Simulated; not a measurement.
# SiPO (doublet): wB97M-V, B2PLYP, RPA-PBE over vertical spin and charge gaps and displaced geometries, cc-pVDZ

Aim: run SiPO (doublet) with these functionals over vertical spin and charge gaps and displaced geometries, and hold them against the top wave-function level at the same points.

Program: an electronic-structure code, Gaussian basis. Level of theory: cc-pVDZ, all electrons in the functionals, frozen cores in the correlation of double hybrids and RPA. These are calculated values, not measurements.

The runs, in order: wB97M-V, B2PLYP, RPA-PBE, at charge 0, doublet; charge 0, quartet; charge 1, singlet; charge 1, triplet; displaced geometry v1; displaced geometry v2.

25 further runs of the same task are left out: 5 for a known fault of the program, 8 that didn't finish, 12 set aside as unsound or not needed.

### Step 1. What is computed

The geometry is a PBE0/def2-TZVP stationary point (not a proven minimum).

3 atoms, charge 0, spin multiplicity 2.

Atoms are counted from 1 here; the program's logs count them from 0.

Bond lengths: O1–Si2 1.512 Å, Si2–P3 2.058 Å. Angles: O1–Si2–P3 180.0°.

No dispersion term is added; wB97M-V holds VV10 nonlocal correlation.

The geometry shown and the zero of energy belong to the point charge 0, doublet. The yardstick, RCCSDT(Q), and other wave-function levels (R restricted, U unrestricted, valence and pair active spaces) come from earlier runs.

### Step 2. wB97M-V, charge 0, doublet

in.yaml

```yaml
crystal:
  periodic: [false, false, false]
  atoms:
    - {symbol: O, position_ang: [0.000000, 0.000000, 1.693600]}
    - {symbol: Si, position_ang: [0.000000, 0.000000, 0.182000]}
    - {symbol: P, position_ang: [0.000000, 0.000000, -1.875600]}
basis:
  gaussian: {orbitals: cc-pVDZ}
magnetization: {spin_polarized: true, initial_magnetization: 1}
hamiltonian: {xc: {name: wB97M-V}}
output: {orbitals: {seedname: orbitals}}
```

Command:

```bash
$ dft run in.yaml --threads 1 --pin off --events-out ev --progress --plain --max-ram 2393MiB
```

Output (excerpt; [...] marks lines left out):

```text
Functional definition: wB97M-V
  name "wB97M-V"
  cite "Mardirossian & Head-Gordon, J. Chem. Phys. 144, 214110 (2016) doi:10.1063/1.4952647"
  cite "Becke, J. Chem. Phys. 107, 8554 (1997) doi:10.1063/1.475007"
  cite "Vydrov & Van Voorhis, J. Chem. Phys. 133, 244103 (2010) doi:10.1063/1.3521275"
  # Of w^i u^j: cxij and so on, Table III.
[...]
  gx(w, u) = 1 - cx + cx01*u + cx10*w
  gss(w, u) = css00 + css04*u^4 + css10*w + css20*w^2 + css43*w^4*u^3
  gos(w, u) = cos00 + cos10*w + (cos20 + cos21*u)*w^2 + (cos60 + cos61*u)*w^6
[...]
      + integral(e_c_pw_mod_opposite_spin*gos(b97_w_opposite, b97_u_opposite)) + vv10(b, c)
506 factors; integrals over basis functions are off by at most 7.3e-4 eV
139 factors; integrals over basis functions are off by at most 1.4e-5 eV
[...]
mean field -19210.05985287 eV, -705.9566785468 hartree, gradient 8.1e-5 eV, S^2 0.753866; 0 other end points of the search recorded, 0 dependent functions left out
reference -19210.05988365 eV, -705.9566796780 hartree; 19, 18 occupied and 31, 32 virtual orbitals, 506 factors
Total energy: -19210.05988365 eV, -705.9566796780 hartree
```

It took 9.5 s on 1 thread of Arm Neoverse V1, shared host.

From the report: ⟨S²⟩ of the determinant 0.754 (pure doublet: 0.75).

### Step 3. wB97M-V, charge 0, quartet

in.yaml: that of step 2 with these lines changed.

```diff
@@ -8,4 +8,4 @@
   gaussian: {orbitals: cc-pVDZ}
-magnetization: {spin_polarized: true, initial_magnetization: 1}
+magnetization: {spin_polarized: true, initial_magnetization: 3}
 hamiltonian: {xc: {name: wB97M-V}}
-output: {orbitals: {seedname: orbitals}}
+output: {forces: true, orbitals: {seedname: orbitals}}
```

Launched as before.

Output (excerpt; [...] marks lines left out):

```text
Functional definition: wB97M-V
  name "wB97M-V"
  cite "Mardirossian & Head-Gordon, J. Chem. Phys. 144, 214110 (2016) doi:10.1063/1.4952647"
  cite "Becke, J. Chem. Phys. 107, 8554 (1997) doi:10.1063/1.475007"
  cite "Vydrov & Van Voorhis, J. Chem. Phys. 133, 244103 (2010) doi:10.1063/1.3521275"
  # Of w^i u^j: cxij and so on, Table III.
[...]
  gx(w, u) = 1 - cx + cx01*u + cx10*w
  gss(w, u) = css00 + css04*u^4 + css10*w + css20*w^2 + css43*w^4*u^3
  gos(w, u) = cos00 + cos10*w + (cos20 + cos21*u)*w^2 + (cos60 + cos61*u)*w^6
[...]
      + integral(e_c_pw_mod_opposite_spin*gos(b97_w_opposite, b97_u_opposite)) + vv10(b, c)
506 factors; integrals over basis functions are off by at most 7.3e-4 eV
139 factors; integrals over basis functions are off by at most 1.4e-5 eV
[...]
mean field -19207.25546039 eV, -705.8536190238 hartree, gradient 4.5e-5 eV, S^2 3.754040; 1 other end points of the search recorded, 0 dependent functions left out
[...]
reference -19207.25549062 eV, -705.8536201348 hartree; 20, 17 occupied and 30, 33 virtual orbitals, 506 factors
Total energy: -19207.25549062 eV, -705.8536201348 hartree
Atom 0 at     0.000000     0.000000     1.693600 Å, force    -0.000000    -0.000000     2.476790 eV/Å
Atom 1 at     0.000000     0.000000     0.182000 Å, force    -0.000000     0.000000     3.363271 eV/Å
Atom 2 at     0.000000     0.000000    -1.875600 Å, force     0.000000    -0.000000    -5.840062 eV/Å
Dipole moment:    -0.000000    -0.000000    -0.740677 e Å
```

It took 10 s on 1 thread of Arm Neoverse V1, shared host.

From the report: ⟨S²⟩ of the determinant 3.754 (pure quartet: 3.75).

From charge 0, doublet: +2804.4 meV.

### Step 4. wB97M-V, charge 1, singlet

in.yaml: that of step 3 with these lines changed.

```diff
@@ -8,4 +8,5 @@
   gaussian: {orbitals: cc-pVDZ}
-magnetization: {spin_polarized: true, initial_magnetization: 3}
+total_charge: 1
+magnetization: {spin_polarized: true, initial_magnetization: 0}
 hamiltonian: {xc: {name: wB97M-V}}
-output: {forces: true, orbitals: {seedname: orbitals}}
+output: {orbitals: {seedname: orbitals}}
```

Same command.

Output (excerpt; [...] marks lines left out):

```text
Functional definition: wB97M-V
  name "wB97M-V"
  cite "Mardirossian & Head-Gordon, J. Chem. Phys. 144, 214110 (2016) doi:10.1063/1.4952647"
  cite "Becke, J. Chem. Phys. 107, 8554 (1997) doi:10.1063/1.475007"
  cite "Vydrov & Van Voorhis, J. Chem. Phys. 133, 244103 (2010) doi:10.1063/1.3521275"
  # Of w^i u^j: cxij and so on, Table III.
[...]
  gx(w, u) = 1 - cx + cx01*u + cx10*w
  gss(w, u) = css00 + css04*u^4 + css10*w + css20*w^2 + css43*w^4*u^3
  gos(w, u) = cos00 + cos10*w + (cos20 + cos21*u)*w^2 + (cos60 + cos61*u)*w^6
[...]
      + integral(e_c_pw_mod_opposite_spin*gos(b97_w_opposite, b97_u_opposite)) + vv10(b, c)
504 factors; integrals over basis functions are off by at most 7.3e-4 eV
139 factors; integrals over basis functions are off by at most 1.4e-5 eV
[...]
mean field -19200.42178532 eV, -705.6024860970 hartree, gradient 4.8e-5 eV, S^2 1.007556; 4 other end points of the search recorded, 0 dependent functions left out
reference -19200.42181707 eV, -705.6024872640 hartree; 18, 18 occupied and 32, 32 virtual orbitals, 504 factors
Total energy: -19200.42181707 eV, -705.6024872640 hartree
```

Wall time 20 s (1 thread of Arm Neoverse V1, shared host).

From the report: ⟨S²⟩ of the determinant 1.008 (pure singlet: 0.00). The determinant is far from a pure spin state, so its energy mixes those of several spin states (harmless only where they are near-degenerate, as at dissociation).

From charge 0, doublet: +9638.1 meV.

### Step 5. wB97M-V, charge 1, triplet

in.yaml: that of step 4 with these lines changed.

```diff
@@ -9,4 +9,4 @@
 total_charge: 1
-magnetization: {spin_polarized: true, initial_magnetization: 0}
+magnetization: {spin_polarized: true, initial_magnetization: 2}
 hamiltonian: {xc: {name: wB97M-V}}
-output: {orbitals: {seedname: orbitals}}
+output: {forces: true, orbitals: {seedname: orbitals}}
```

The command is unchanged.

Output (excerpt; [...] marks lines left out):

```text
Functional definition: wB97M-V
  name "wB97M-V"
  cite "Mardirossian & Head-Gordon, J. Chem. Phys. 144, 214110 (2016) doi:10.1063/1.4952647"
  cite "Becke, J. Chem. Phys. 107, 8554 (1997) doi:10.1063/1.475007"
  cite "Vydrov & Van Voorhis, J. Chem. Phys. 133, 244103 (2010) doi:10.1063/1.3521275"
  # Of w^i u^j: cxij and so on, Table III.
[...]
  gx(w, u) = 1 - cx + cx01*u + cx10*w
  gss(w, u) = css00 + css04*u^4 + css10*w + css20*w^2 + css43*w^4*u^3
  gos(w, u) = cos00 + cos10*w + (cos20 + cos21*u)*w^2 + (cos60 + cos61*u)*w^6
[...]
      + integral(e_c_pw_mod_opposite_spin*gos(b97_w_opposite, b97_u_opposite)) + vv10(b, c)
504 factors; integrals over basis functions are off by at most 7.3e-4 eV
139 factors; integrals over basis functions are off by at most 1.4e-5 eV
[...]
mean field -19200.82833987 eV, -705.6174267013 hartree, gradient 2.6e-5 eV, S^2 2.010690; 0 other end points of the search recorded, 0 dependent functions left out
[...]
reference -19200.82837149 eV, -705.6174278634 hartree; 19, 17 occupied and 31, 33 virtual orbitals, 504 factors
Total energy: -19200.82837149 eV, -705.6174278634 hartree
Atom 0 at     0.000000     0.000000     1.693600 Å, force    -0.000000    -0.000000     0.473677 eV/Å
Atom 1 at     0.000000     0.000000     0.182000 Å, force     0.000000     0.000000     2.366985 eV/Å
Atom 2 at     0.000000     0.000000    -1.875600 Å, force     0.000000    -0.000000    -2.840662 eV/Å
Dipole moment:    -0.000000    -0.000000    -0.919892 e Å
```

Run time: 9.5 s. Hardware: 1 thread of Arm Neoverse V1, shared host.

From the report: ⟨S²⟩ of the determinant 2.011 (pure triplet: 2.00).

From charge 0, doublet: +9231.5 meV.

### Step 6. wB97M-V, displaced geometry v1

in.yaml

```yaml
crystal:
  periodic: [false, false, false]
  atoms:
    - {symbol: O, position_ang: [-0.015433, -0.009008, 1.715240]}
    - {symbol: Si, position_ang: [-0.016266, -0.025151, 0.192487]}
    - {symbol: P, position_ang: [0.031698, 0.034159, -1.907727]}
basis:
  gaussian: {orbitals: cc-pVDZ}
magnetization: {spin_polarized: true, initial_magnetization: 1}
hamiltonian: {xc: {name: wB97M-V}}
output: {forces: true, orbitals: {seedname: orbitals}}
```

Same command.

Output (excerpt; [...] marks lines left out):

```text
Functional definition: wB97M-V
  name "wB97M-V"
  cite "Mardirossian & Head-Gordon, J. Chem. Phys. 144, 214110 (2016) doi:10.1063/1.4952647"
  cite "Becke, J. Chem. Phys. 107, 8554 (1997) doi:10.1063/1.475007"
  cite "Vydrov & Van Voorhis, J. Chem. Phys. 133, 244103 (2010) doi:10.1063/1.3521275"
  # Of w^i u^j: cxij and so on, Table III.
[...]
  gx(w, u) = 1 - cx + cx01*u + cx10*w
  gss(w, u) = css00 + css04*u^4 + css10*w + css20*w^2 + css43*w^4*u^3
  gos(w, u) = cos00 + cos10*w + (cos20 + cos21*u)*w^2 + (cos60 + cos61*u)*w^6
[...]
      + integral(e_c_pw_mod_opposite_spin*gos(b97_w_opposite, b97_u_opposite)) + vv10(b, c)
506 factors; integrals over basis functions are off by at most 7.1e-4 eV
139 factors; integrals over basis functions are off by at most 1.7e-5 eV
[...]
mean field -19210.06457759 eV, -705.9568521771 hartree, gradient 2.2e-10 eV, S^2 0.753886; 1 other end points of the search recorded, 0 dependent functions left out
[...]
reference -19210.06460842 eV, -705.9568533099 hartree; 19, 18 occupied and 31, 32 virtual orbitals, 506 factors
Total energy: -19210.06460842 eV, -705.9568533099 hartree
Atom 0 at    -0.015433    -0.009008     1.715240 Å, force    -0.029756    -0.043036     0.659117 eV/Å
Atom 1 at    -0.016266    -0.025151     0.192487 Å, force     0.063298     0.093779    -1.171641 eV/Å
Atom 2 at     0.031698     0.034159    -1.907727 Å, force    -0.033541    -0.050743     0.512524 eV/Å
Dipole moment:    -0.009160    -0.018701    -0.359718 e Å
```

Run time: 76 s. Hardware: 1 thread of Arm Neoverse V1, shared host.

From the report: ⟨S²⟩ of the determinant 0.754 (pure doublet: 0.75).

From charge 0, doublet: -4.7 meV.

### Step 7. wB97M-V, displaced geometry v2

in.yaml

```yaml
crystal:
  periodic: [false, false, false]
  atoms:
    - {symbol: O, position_ang: [0.084376, 0.005225, 1.688598]}
    - {symbol: Si, position_ang: [-0.080498, 0.013599, 0.188591]}
    - {symbol: P, position_ang: [-0.003878, -0.018825, -1.877189]}
basis:
  gaussian: {orbitals: cc-pVDZ}
magnetization: {spin_polarized: true, initial_magnetization: 1}
hamiltonian: {xc: {name: wB97M-V}}
output: {forces: true, orbitals: {seedname: orbitals}}
```

The command is unchanged.

Output (excerpt; [...] marks lines left out):

```text
Functional definition: wB97M-V
  name "wB97M-V"
  cite "Mardirossian & Head-Gordon, J. Chem. Phys. 144, 214110 (2016) doi:10.1063/1.4952647"
  cite "Becke, J. Chem. Phys. 107, 8554 (1997) doi:10.1063/1.475007"
  cite "Vydrov & Van Voorhis, J. Chem. Phys. 133, 244103 (2010) doi:10.1063/1.3521275"
  # Of w^i u^j: cxij and so on, Table III.
[...]
  gx(w, u) = 1 - cx + cx01*u + cx10*w
  gss(w, u) = css00 + css04*u^4 + css10*w + css20*w^2 + css43*w^4*u^3
  gos(w, u) = cos00 + cos10*w + (cos20 + cos21*u)*w^2 + (cos60 + cos61*u)*w^6
[...]
      + integral(e_c_pw_mod_opposite_spin*gos(b97_w_opposite, b97_u_opposite)) + vv10(b, c)
506 factors; integrals over basis functions are off by at most 7.0e-4 eV
139 factors; integrals over basis functions are off by at most 1.7e-5 eV
[...]
mean field -19210.03610779 eV, -705.9558059310 hartree, gradient 6.5e-10 eV, S^2 0.753887; 1 other end points of the search recorded, 0 dependent functions left out
[...]
reference -19210.03613853 eV, -705.9558070610 hartree; 19, 18 occupied and 31, 32 virtual orbitals, 506 factors
Total energy: -19210.03613853 eV, -705.9558070610 hartree
Atom 0 at     0.084376     0.005225     1.688598 Å, force    -0.023583     0.019774     1.584232 eV/Å
Atom 1 at    -0.080498     0.013599     0.188591 Å, force     0.161593    -0.038204    -1.434476 eV/Å
Atom 2 at    -0.003878    -0.018825    -1.877189 Å, force    -0.138010     0.018430    -0.149757 eV/Å
Dipole moment:    -0.095437     0.010181    -0.351766 e Å
```

It took 42 s on 1 thread of Arm Neoverse V1, shared host.

From the report: ⟨S²⟩ of the determinant 0.754 (pure doublet: 0.75).

From charge 0, doublet: +23.7 meV.

### Step 8. B2PLYP, charge 0, doublet

in.yaml

```yaml
crystal:
  periodic: [false, false, false]
  atoms:
    - {symbol: O, position_ang: [0.000000, 0.000000, 1.693600]}
    - {symbol: Si, position_ang: [0.000000, 0.000000, 0.182000]}
    - {symbol: P, position_ang: [0.000000, 0.000000, -1.875600]}
basis:
  gaussian: {orbitals: cc-pVDZ}
magnetization: {spin_polarized: true, initial_magnetization: 1}
hamiltonian: {xc: {name: B2PLYP}}
correlation: {electrons: outside_noble_gas}
```

Same command.

Output (excerpt; [...] marks lines left out):

```text
Functional definition: B2PLYP
  name "B2PLYP"
  cite "Grimme, J. Chem. Phys. 124, 034108 (2006) doi:10.1063/1.2148954"
  cite "Becke, Phys. Rev. A 38, 3098 (1988) doi:10.1103/PhysRevA.38.3098"
  cite "Lee, Yang & Parr, Phys. Rev. B 37, 785 (1988) doi:10.1103/PhysRevB.37.785"
[...]
506 factors; integrals over basis functions are off by at most 7.3e-4 eV
[...]
mean field -19199.53933840 eV, -705.5700567712 hartree, gradient 3.9e-6 eV, S^2 0.758199; 2 other end points of the search recorded, 0 dependent functions left out
11 core orbitals not correlated: weight in the atoms' cores, before any rotation towards them, 1.000 or more for the frozen orbitals, at most 0.000 for the correlated occupied ones
reference -19199.53945780 eV, -705.5700611589 hartree; 8, 7 occupied and 31, 32 virtual orbitals, 506 factors
second order -13.02640182 eV of doubles, -0.00000000 eV of singles
Total energy: -19203.05658629 eV, -705.6993132470 hartree
```

It took 3.8 s on 1 thread of Arm Neoverse V1, shared host.

From the report: ⟨S²⟩ of the determinant 0.758 (pure doublet: 0.75).

### Step 9. B2PLYP, charge 0, quartet

in.yaml: that of step 8 with these lines changed.

```diff
@@ -8,3 +8,3 @@
   gaussian: {orbitals: cc-pVDZ}
-magnetization: {spin_polarized: true, initial_magnetization: 1}
+magnetization: {spin_polarized: true, initial_magnetization: 3}
 hamiltonian: {xc: {name: B2PLYP}}
```

The command is unchanged.

Output (excerpt; [...] marks lines left out):

```text
Functional definition: B2PLYP
  name "B2PLYP"
  cite "Grimme, J. Chem. Phys. 124, 034108 (2006) doi:10.1063/1.2148954"
  cite "Becke, Phys. Rev. A 38, 3098 (1988) doi:10.1103/PhysRevA.38.3098"
  cite "Lee, Yang & Parr, Phys. Rev. B 37, 785 (1988) doi:10.1103/PhysRevB.37.785"
[...]
506 factors; integrals over basis functions are off by at most 7.3e-4 eV
[...]
mean field -19196.80924282 eV, -705.4697276090 hartree, gradient 3.3e-6 eV, S^2 3.756151; 6 other end points of the search recorded, 0 dependent functions left out
11 core orbitals not correlated: weight in the atoms' cores, before any rotation towards them, 1.000 or more for the frozen orbitals, at most 0.000 for the correlated occupied ones
reference -19196.80936416 eV, -705.4697320681 hartree; 9, 6 occupied and 30, 33 virtual orbitals, 506 factors
second order -12.75765407 eV of doubles, -0.00000000 eV of singles
Total energy: -19200.25393076 eV, -705.5963175558 hartree
```

Wall time 7.5 s (1 thread of Arm Neoverse V1, shared host).

From the report: ⟨S²⟩ of the determinant 3.756 (pure quartet: 3.75).

From charge 0, doublet: +2802.7 meV.

### Step 10. B2PLYP, charge 1, singlet

in.yaml: that of step 9 with these lines changed.

```diff
@@ -8,3 +8,4 @@
   gaussian: {orbitals: cc-pVDZ}
-magnetization: {spin_polarized: true, initial_magnetization: 3}
+total_charge: 1
+magnetization: {spin_polarized: true, initial_magnetization: 0}
 hamiltonian: {xc: {name: B2PLYP}}
```

Launched as before.

Output (excerpt; [...] marks lines left out):

```text
Functional definition: B2PLYP
  name "B2PLYP"
  cite "Grimme, J. Chem. Phys. 124, 034108 (2006) doi:10.1063/1.2148954"
  cite "Becke, Phys. Rev. A 38, 3098 (1988) doi:10.1103/PhysRevA.38.3098"
  cite "Lee, Yang & Parr, Phys. Rev. B 37, 785 (1988) doi:10.1103/PhysRevB.37.785"
[...]
504 factors; integrals over basis functions are off by at most 7.3e-4 eV
[...]
mean field -19190.26077929 eV, -705.2290760129 hartree, gradient 3.3e-6 eV, S^2 1.017655; 5 other end points of the search recorded, 0 dependent functions left out
11 core orbitals not correlated: weight in the atoms' cores, before any rotation towards them, 1.000 or more for the frozen orbitals, at most 0.000 for the correlated occupied ones
reference -19190.26089811 eV, -705.2290803794 hartree; 7, 7 occupied and 32, 32 virtual orbitals, 504 factors
second order -12.59599327 eV of doubles, -0.00000000 eV of singles
Total energy: -19193.66181629 eV, -705.3540618174 hartree
```

Wall time 7.5 s (1 thread of Arm Neoverse V1, shared host).

From the report: ⟨S²⟩ of the determinant 1.018 (pure singlet: 0.00). The determinant is far from a pure spin state, so its energy mixes those of several spin states (harmless only where they are near-degenerate, as at dissociation).

From charge 0, doublet: +9394.8 meV.

### Step 11. B2PLYP, charge 1, triplet

in.yaml: that of step 10 with these lines changed.

```diff
@@ -9,3 +9,3 @@
 total_charge: 1
-magnetization: {spin_polarized: true, initial_magnetization: 0}
+magnetization: {spin_polarized: true, initial_magnetization: 2}
 hamiltonian: {xc: {name: B2PLYP}}
```

Same command.

Output (excerpt; [...] marks lines left out):

```text
Functional definition: B2PLYP
  name "B2PLYP"
  cite "Grimme, J. Chem. Phys. 124, 034108 (2006) doi:10.1063/1.2148954"
  cite "Becke, Phys. Rev. A 38, 3098 (1988) doi:10.1103/PhysRevA.38.3098"
  cite "Lee, Yang & Parr, Phys. Rev. B 37, 785 (1988) doi:10.1103/PhysRevB.37.785"
[...]
504 factors; integrals over basis functions are off by at most 7.3e-4 eV
[...]
mean field -19190.59306852 eV, -705.2412874169 hartree, gradient 7.0e-6 eV, S^2 2.025866; 0 other end points of the search recorded, 0 dependent functions left out
11 core orbitals not correlated: weight in the atoms' cores, before any rotation towards them, 1.000 or more for the frozen orbitals, at most 0.000 for the correlated occupied ones
reference -19190.59318755 eV, -705.2412917913 hartree; 8, 6 occupied and 31, 33 virtual orbitals, 504 factors
second order -12.55593201 eV of doubles, -0.00000000 eV of singles
Total energy: -19193.98328919 eV, -705.3658757287 hartree
```

Wall time 2.9 s (1 thread of Arm Neoverse V1, shared host).

From the report: ⟨S²⟩ of the determinant 2.026 (pure triplet: 2.00).

From charge 0, doublet: +9073.3 meV.

### Step 12. B2PLYP, displaced geometry v1

in.yaml

```yaml
crystal:
  periodic: [false, false, false]
  atoms:
    - {symbol: O, position_ang: [-0.015433, -0.009008, 1.715240]}
    - {symbol: Si, position_ang: [-0.016266, -0.025151, 0.192487]}
    - {symbol: P, position_ang: [0.031698, 0.034159, -1.907727]}
basis:
  gaussian: {orbitals: cc-pVDZ}
magnetization: {spin_polarized: true, initial_magnetization: 1}
hamiltonian: {xc: {name: B2PLYP}}
correlation: {electrons: outside_noble_gas}
```

Launched as before.

Output (excerpt; [...] marks lines left out):

```text
Functional definition: B2PLYP
  name "B2PLYP"
  cite "Grimme, J. Chem. Phys. 124, 034108 (2006) doi:10.1063/1.2148954"
  cite "Becke, Phys. Rev. A 38, 3098 (1988) doi:10.1103/PhysRevA.38.3098"
  cite "Lee, Yang & Parr, Phys. Rev. B 37, 785 (1988) doi:10.1103/PhysRevB.37.785"
[...]
506 factors; integrals over basis functions are off by at most 7.1e-4 eV
[...]
mean field -19199.53747393 eV, -705.5699882528 hartree, gradient 3.1e-10 eV, S^2 0.758318; 4 other end points of the search recorded, 0 dependent functions left out
11 core orbitals not correlated: weight in the atoms' cores, before any rotation towards them, 1.000 or more for the frozen orbitals, at most 0.000 for the correlated occupied ones
reference -19199.53759329 eV, -705.5699926395 hartree; 8, 7 occupied and 31, 32 virtual orbitals, 506 factors
second order -13.14175353 eV of doubles, -0.00000000 eV of singles
Total energy: -19203.08586675 eV, -705.7003892838 hartree
```

It took 49 s on 1 thread of Arm Neoverse V1, shared host.

From the report: ⟨S²⟩ of the determinant 0.758 (pure doublet: 0.75).

From charge 0, doublet: -29.3 meV.

(Continued in part 2 of 2.)
